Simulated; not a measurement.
# NH₃ (triplet): one geometry, many settings at distance H1–H2 along a hydrogen transfer = 1.046 Å

What do other methods and options give for NH₃ (triplet) at this geometry, and how long do they take?

Method: the settings change from run to run; program: unnamed code, Gaussian basis.

6 further runs of the same task are left out: 6 that didn't finish.

## Step 1: What is computed

The geometry derives from fragments relaxed apart (PBE0/def2-TZVP) and kept rigid, so it is no stationary point. A hydrogen atom is moved between rigid fragments.

4 atoms, charge 0, spin multiplicity 3.

Atoms are counted from 1 here; the program's logs count them from 0.

Bond lengths: H2–N3 1.265 Å, N3–H4 1.040 Å. Angles: H2–N3–H4 105.0°.

## Step 2: CASCI(4,3)/6-31G

in.yaml reads:

```yaml
crystal:
  periodic: [false, false, false]
  atoms:
    - {symbol: H, position_ang: [-2.115282, 0.059434, 0.000000]}
    - {symbol: H, position_ang: [-1.069282, 0.059434, 0.000000]}
    - {symbol: N, position_ang: [0.195718, 0.059434, 0.000000]}
    - {symbol: H, position_ang: [0.464799, -0.944792, 0.000000]}
basis:
  gaussian: {orbitals: 6-31G}
magnetization: {spin_polarized: false, initial_magnetization: 2}
hamiltonian: {pseudopotentials: {relativity: none}}
correlation: {active_space: {window: {electrons: 4, orbitals: 3}, fixed_orbitals: true, states: [{multiplicity: 3, weights: [1, 0.5, 0.5]}]}}
scf: {lower_state_search: off}
output: {forces: true}
```

Launch:

```
$ dft run in.yaml --threads 1 --pin off --events-out ev --progress --plain --max-ram 2393MiB
```

Log:

```text
Functional definition: HF
  name "HF"
  cite "Fock, Z. Phys. 61, 126 (1930) doi:10.1007/BF01340294"
  parent pbe
  exchange = exact_x
  correlation = 0
these checks for a lower state are left out or cut short: starts, cluster_reference, orbital_swaps, neighbouring_geometries, increment
337 factors; integrals over basis functions are off by at most 2.2e-8 eV
mean field evaluation 1: about -1523.1489 eV, gradient 1.1e1 eV
mean field evaluation 2: about -1523.1486 eV, gradient 1.1e1 eV
mean field evaluation 4: about -1523.5674 eV, gradient 2.1e0 eV
mean field evaluation 8: about -1523.5937 eV, gradient 1.8e-1 eV
mean field -1523.59486343 eV, -55.9910785014 hartree, gradient 1.3e-6 eV, S^2 2.000000; 0 other end points of the search recorded, 0 dependent functions left out
reference -1523.59486343 eV, -55.9910785014 hartree; 6, 4 occupied and 9, 11 virtual orbitals, 337 factors
state -1523.59486343 eV, -55.9910785014 hartree
state -1519.73859663 eV, -55.8493633104 hartree
state -1519.37632444 eV, -55.8360500527 hartree
the calculation of the forces begins
mean field evaluation 16: about -1523.5951 eV, gradient 3.6e-2 eV
Total energy: -1521.57616198 eV, -55.9168925915 hartree
Atom 0 at    -2.115282     0.059434     0.000000 Å, force    -1.366348     0.331523     0.000000 eV/Å
Atom 1 at    -1.069282     0.059434     0.000000 Å, force     9.141525    -0.260133     0.000000 eV/Å
Atom 2 at     0.195718     0.059434     0.000000 Å, force    -8.009693    -0.820513    -0.000000 eV/Å
Atom 3 at     0.464799    -0.944792     0.000000 Å, force     0.234516     0.749124     0.000000 eV/Å
Dipole moment:    -0.515130    -0.379743     0.000000 e Å
Checks for a lower state left out: starts, cluster_reference, orbital_swaps, neighbouring_geometries, increment
```

It took 0.12 s on 1 thread of Arm Neoverse V2, shared host.

From the report: 4 determinants; active occupations (of the averaged states) 1.50, 1.25, 1.25.

## Step 3: CCSD(T) on ROHF/6-31G

in.yaml reads:

```yaml
crystal:
  periodic: [false, false, false]
  atoms:
    - {symbol: H, position_ang: [-2.115282, 0.059434, 0.000000]}
    - {symbol: H, position_ang: [-1.069282, 0.059434, 0.000000]}
    - {symbol: N, position_ang: [0.195718, 0.059434, 0.000000]}
    - {symbol: H, position_ang: [0.464799, -0.944792, 0.000000]}
basis:
  gaussian: {orbitals: 6-31G}
magnetization: {spin_polarized: false, initial_magnetization: 2}
correlation: {method: ccsd_t, electrons: valence}
accuracy: high
output: {forces: true}
```

Launched as before.

Log, shortened:

```text
Functional definition: HF
  name "HF"
  cite "Fock, Z. Phys. 61, 126 (1930) doi:10.1007/BF01340294"
  parent pbe
[...]
343 factors; integrals over basis functions are off by at most 3.7e-9 eV
[...]
mean field -1523.59486345 eV, -55.9910785022 hartree, gradient 6.0e-9 eV, S^2 2.000000; 4 other end points of the search recorded, 0 dependent functions left out
[...]
determinant -1523.59486345 eV, -55.9910785022 hartree, with singles and doubles -1527.01951155 eV, -56.1169319984 hartree
determinant -1521.01312968 eV, -55.8962015359 hartree, with singles and doubles -1524.26821162 eV, -56.0158235908 hartree
1 core orbitals not correlated: weight in the atoms' cores, before any rotation towards them, 1.000 or more for the frozen orbitals, at most 0.000 for the correlated occupied ones
reference -1523.59486345 eV, -55.9910785022 hartree; 5, 3 occupied and 9, 11 virtual orbitals, 343 factors
second order -2.59473970 eV of doubles, -0.22593417 eV of singles
cycle   1  -3.42462603 eV  change    2.2e-5 eV  update   1.1e-3
[...]
cycle  19  -3.42477581 eV  change   4.3e-10 eV  update  6.2e-10
perturbative correction -0.04539946 eV, -0.0016683994 hartree
[...]
Total energy: -1527.06503872 eV, -56.1186050911 hartree
Atom 0 at    -2.115282     0.059434     0.000000 Å, force     0.736483    -0.148092     0.000000 eV/Å
Atom 1 at    -1.069282     0.059434     0.000000 Å, force    -0.679223     0.128569    -0.000000 eV/Å
Atom 2 at     0.195718     0.059434     0.000000 Å, force    -0.031647     0.591397     0.000000 eV/Å
Atom 3 at     0.464799    -0.944792     0.000000 Å, force    -0.025612    -0.571874     0.000000 eV/Å
Dipole moment:    -0.021127    -0.373582     0.000000 e Å
```

It took 0.42 s on 1 thread of Arm Neoverse V2, shared host.

From the report: correlation -3.4702 eV; T1 0.040; largest double amplitude 0.08.

## Step 4: CCSDT on UHF/6-31G

in.yaml, as its differences from that of step 3:

```diff
@@ -9,5 +9,4 @@
   gaussian: {orbitals: 6-31G}
-magnetization: {spin_polarized: false, initial_magnetization: 2}
-correlation: {method: ccsd_t, electrons: valence}
-accuracy: high
-output: {forces: true}
+magnetization: {spin_polarized: true, initial_magnetization: 2}
+correlation: {method: ccsdt, electrons: valence}
+scf: {lower_state_search: full}
```

The command is unchanged.

Log, shortened:

```text
Functional definition: HF
  name "HF"
  cite "Fock, Z. Phys. 61, 126 (1930) doi:10.1007/BF01340294"
  parent pbe
[...]
337 factors; integrals over basis functions are off by at most 2.2e-8 eV
[...]
mean field -1524.11448445 eV, -56.0101742216 hartree, gradient 2.7e-6 eV, S^2 2.073453; 6 other end points of the search recorded, 0 dependent functions left out
determinant -1524.11448445 eV, -56.0101742216 hartree, with singles and doubles -1527.02831390 eV, -56.1172554789 hartree
determinant -1521.32356704 eV, -55.9076098984 hartree, with singles and doubles -1524.27509768 eV, -56.0160766489 hartree
1 core orbitals not correlated: weight in the atoms' cores, before any rotation towards them, 1.000 or more for the frozen orbitals, at most 0.000 for the correlated occupied ones
reference -1524.11448445 eV, -56.0101742216 hartree; 5, 3 occupied and 9, 11 virtual orbitals, 337 factors
second order -2.31167288 eV of doubles, -0.00000000 eV of singles
cycle   1  -2.63945949 eV  change   -3.3e-1 eV  update   5.6e-2
[...]
cycle  16  -2.96077107 eV  change    6.0e-7 eV  update   2.0e-7
Total energy: -1527.07525552 eV, -56.1189805516 hartree
```

Wall time 0.66 s (1 thread of Arm Neoverse V2, shared host).

From the report: ⟨S²⟩ of the determinant 2.073 (pure triplet: 2.00); correlation -2.9608 eV; T1 0.021; largest double amplitude 0.08.

## Step 5: BCCD(T) on ROHF/6-31++G**

in.yaml reads:

```yaml
crystal:
  periodic: [false, false, false]
  atoms:
    - {symbol: H, position_ang: [-2.115282, 0.059434, 0.000000]}
    - {symbol: H, position_ang: [-1.069282, 0.059434, 0.000000]}
    - {symbol: N, position_ang: [0.195718, 0.059434, 0.000000]}
    - {symbol: H, position_ang: [0.464799, -0.944792, 0.000000]}
basis:
  gaussian: {orbitals: "6-31++G**"}
magnetization: {spin_polarized: false, initial_magnetization: 2}
correlation: {method: bccd_t, electrons: outside_noble_gas}
scf: {omitted_lower_state_checks: [cluster_reference]}
output: {forces: true}
```

The command is unchanged.

Log, shortened:

```text
Functional definition: HF
  name "HF"
  cite "Fock, Z. Phys. 61, 126 (1930) doi:10.1007/BF01340294"
  parent pbe
[...]
349 factors; integrals over basis functions are off by at most 1.5e-3 eV
[...]
mean field -1524.36645460 eV, -56.0194339538 hartree, gradient 2.7e-6 eV, S^2 2.000000; 2 other end points of the search recorded, 0 dependent functions left out
1 core orbitals not correlated: weight in the atoms' cores, before any rotation towards them, 1.000 or more for the frozen orbitals, at most 0.000 for the correlated occupied ones
reference -1524.36645460 eV, -56.0194339538 hartree; 5, 3 occupied and 31, 33 virtual orbitals, 349 factors
second order -4.45341426 eV of doubles, -0.27317995 eV of singles
cycle   1  -5.16414599 eV  change   -4.3e-1 eV  update   5.5e-2
[...]
cycle  15  -5.34371168 eV  change    1.9e-7 eV  update   2.6e-7
perturbative correction -0.11091486 eV, -0.0040760459 hartree
[...]
Total energy: -1529.82108114 eV, -56.2198877818 hartree
Atom 0 at    -2.115282     0.059434     0.000000 Å, force     0.939193    -0.117759     0.000000 eV/Å
Atom 1 at    -1.069282     0.059434     0.000000 Å, force    -0.193698    -0.039384    -0.000000 eV/Å
Atom 2 at     0.195718     0.059434     0.000000 Å, force    -0.427746     0.167809    -0.000000 eV/Å
Atom 3 at     0.464799    -0.944792     0.000000 Å, force    -0.317749    -0.010666    -0.000000 eV/Å
Dipole moment:    -0.027627    -0.330854     0.000000 e Å
Checks for a lower state left out: cluster_reference
```

Run time: 1.7 s. Hardware: 1 thread of Arm Neoverse V2, shared host.

From the report: correlation -5.4546 eV; largest double amplitude 0.06.

## Step 6: The runs in one table

Where basis and cores are those of an earlier FCI/6-31G run (-1527.0807 eV), and the state is the same kind, the miss against it is given.

```
                                    level         correlated  functions  energy (eV)  from FCI (meV)    time
CASCI(4,3)/6-31G (mean of several states)                            15   -1521.5762                  0.12 s
                    CCSD(T) on ROHF/6-31G            valence         15   -1527.0650            15.6  0.42 s
                       CCSDT on UHF/6-31G            valence         15   -1527.0753             5.4  0.66 s
                BCCD(T) on ROHF/6-31++G**  outside noble gas         37   -1529.8211                   1.7 s
```

## Step 7: Summary of results

| quantity | value |
| --- | --- |
| runs | 4 |
| quickest | CASCI(4,3)/6-31G (mean of several states), 0.12 s |
| slowest | BCCD(T) on ROHF/6-31++G**, 1.7 s |

**Reading.** Total energies in different bases, with other cores or another treatment of relativity can't be set against each other. BCCD(T) on ROHF/6-31++G** took 14 times as long as CASCI(4,3)/6-31G (mean of several states); the jobs differ in more than the method. Among the correlated runs with a miss given, it spans +5 to +16 meV.
